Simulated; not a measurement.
Rock-salt SrS was calculated with PBE0 (plane waves, PAW).

Settings: plane-wave cutoff 460 eV, 8×8×8 k mesh, Fermi–Dirac smearing 0.01 eV, scalar-relativistic PAW data made under PBE.

Computed at the level's own relaxed cell.

Task: What does this level give for the Γ–Γ gap, band gap, equilibrium volume per atom, pressure derivative B′ of the bulk modulus and smallest direct gap on the k points sampled?

Result: 
* **Γ–Γ gap**: 5.34 eV
* **band gap**: 4.15 eV (on the SCF k mesh)
* **equilibrium volume per atom**: 27.45 Å³/atom
* **pressure derivative B′ of the bulk modulus**: 4.3
* **smallest direct gap on the k points sampled**: 4.69 eV

Measured, for comparison: equilibrium volume per atom 27.32 Å³/atom (temperature not stated, not corrected to a static lattice; as tabulated in Roshan et al. (2021), arXiv:2110.13857). Computed (rounded) less measured: equilibrium volume per atom +0.5 %.

Spin–orbit coupling is not included.

Static lattice: no zero-point or thermal effects.

The program is an electronic-structure code.
